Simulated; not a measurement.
# Si2+ (quartet): trial inputs and their diagnosis

3 inputs are run for Si2+ (quartet) as typed; the log has to tell whether the result can be used and what must change.

Program: an electronic-structure code, Gaussian basis. Level of theory: the settings change from run to run. These are calculated values, not measurements.

15 further runs of the same task are left out: 2 that didn't finish, 13 set aside as unsound or not needed.

### Step 1. The system

The geometry is a PBE0/def2-TZVP stationary point (not a proven minimum) of the parent state, kept for this charge and spin.

2 atoms, charge 1, spin multiplicity 4.

Atoms are counted from 1 here; the program's logs count them from 0.

Bond lengths: Si1–Si2 2.255 Å.

### Step 2. Attempt 1

File in.yaml:

```yaml
crystal:
  periodic: [false, false, false]
  atoms:
    - {symbol: Si, position_ang: [0.000000, 0.000000, 0.000000]}
    - {symbol: Si, position_ang: [0.000000, 0.000000, 2.254714]}
basis:
  gaussian: {orbitals: "6-31G*"}
total_charge: 1
magnetization: {spin_polarized: false, initial_magnetization: 3}
correlation: {method: ccsd_t, frozen_orbitals: {Si: 9}}
```

Run with:

```console
> dft run in.yaml --threads 1 --pin off --events-out ev --progress --plain --max-ram 2393MiB
```

Output:

```text
Functional definition: HF
  name "HF"
  cite "Fock, Z. Phys. 61, 126 (1930) doi:10.1007/BF01340294"
  parent pbe
  exchange = exact_x
  correlation = 0
Error: the typed cores hold 18 orbitals of each spin, and the molecule has 15 alpha and 12 beta electrons, too few to fill them
```

Wall time 0.03 s (1 thread of Arm Neoverse V2, shared host).

What is wrong: The run was refused. The frozen-orbital counts are incomplete or too large. Fix: leave frozen_orbitals out, or give each element a count that its core has.

### Step 3. Attempt 2

File in.yaml:

```yaml
crystal:
  periodic: [false, false, false]
  atoms:
    - {symbol: Si, position_ang: [0.000000, 0.000000, 0.000000]}
    - {symbol: Si, position_ang: [0.000000, 0.000000, 2.254714]}
basis:
  gaussian: {orbitals: STO-3G}
total_charge: 1
magnetization: {spin_polarized: false, initial_magnetization: 3}
correlation: {method: sc_nevpt2, electrons: outside_noble_gas, active_space: {window: {electrons: 5, orbitals: 5}, states: [{multiplicity: 4, weights: [0]}]}}
```

Launched as before.

Output:

```text
Error: set 0 asks for 1 states and needs as many positive weights; it has [0.0]
```

It took 0.03 s on 1 thread of Arm Neoverse V2, shared host.

What is wrong: The run was refused. The list of states asked for (weights, spin or count) can't be met. Cure: mend what the message names.

### Step 4. Attempt 3

File in.yaml:

```yaml
crystal:
  periodic: [false, false, false]
  atoms:
    - {symbol: Si, position_ang: [0.000000, 0.000000, 0.000000]}
    - {symbol: Si, position_ang: [0.000000, 0.000000, 2.254714]}
basis:
  gaussian: {orbitals: aug-cc-pVTZ}
total_charge: 1
magnetization: {spin_polarized: false, initial_magnetization: 3}
correlation: {method: ccsdtq, electrons: all}
output: {forces: true}
```

Same command.

Output:

```text
Functional definition: HF
  name "HF"
  cite "Fock, Z. Phys. 61, 126 (1930) doi:10.1007/BF01340294"
  parent pbe
  exchange = exact_x
  correlation = 0
1109 factors; integrals over basis functions are off by at most 1.6e-7 eV
mean field evaluation 1: about -15714.3620 eV, gradient 7.3e0 eV
mean field evaluation 2: about -15714.6623 eV, gradient 7.0e0 eV
mean field evaluation 4: about -15714.9598 eV, gradient 7.3e-1 eV
mean field evaluation 8: about -15714.9704 eV, gradient 2.5e-1 eV
mean field evaluation 16: about -15714.9715 eV, gradient 3.6e-6 eV
mean field evaluation 32: about -15713.9199 eV, gradient 4.6e0 eV
mean field evaluation 64: about -15714.9082 eV, gradient 9.0e-1 eV
mean field evaluation 96: about -15712.7127 eV, gradient 2.9e-2 eV
mean field evaluation 128: about -15711.9680 eV, gradient 2.3e-3 eV
mean field evaluation 160: about -15712.7123 eV, gradient 1.2e-1 eV
mean field evaluation 192: about -15711.9680 eV, gradient 1.7e-2 eV
mean field evaluation 224: about -15711.9680 eV, gradient 5.8e-4 eV
mean field -15714.97147383 eV, -577.5145496731 hartree, gradient 3.6e-6 eV, S^2 3.750000; 8 other end points of the search recorded, 0 dependent functions left out
mean field evaluation 256: about -15714.8083 eV, gradient 1.4e0 eV
determinant -15714.97147383 eV, -577.5145496731 hartree, with singles and doubles -15722.73489919 eV, -577.7998502928 hartree
determinant -15712.71269970 eV, -577.4315412547 hartree, with singles and doubles -15720.17216949 eV, -577.7056717133 hartree
determinant -15711.96801252 eV, -577.4041745056 hartree, with singles and doubles -15719.76440378 eV, -577.6906865998 hartree
reference -15714.97147383 eV, -577.5145496731 hartree; 15, 12 occupied and 85, 88 virtual orbitals, 1109 factors
```

It took 99 s on 1 thread of Arm Neoverse V2, shared host.

**Diagnosis.** The run was cut at its time limit. The job is too large for the time given. Cure: a smaller basis or space, or a lower level; a longer limit helps only where the log shows it near its end.

### Step 5. Summary

```tsv
attempt	level	ended	cause	time
1	CCSD(T) on ROHF/6-31G*	refused	the frozen-orbital counts are incomplete or too large	0.03 s
2	NEVPT2(5,5)/STO-3G	refused	the list of states asked for (weights, spin or count) can't be met	0.03 s
3	CCSDTQ on ROHF/aug-cc-pVTZ	cut at its time limit	the job is too large for the time given	99 s
```

2 refused, 1 cut at its time limit.
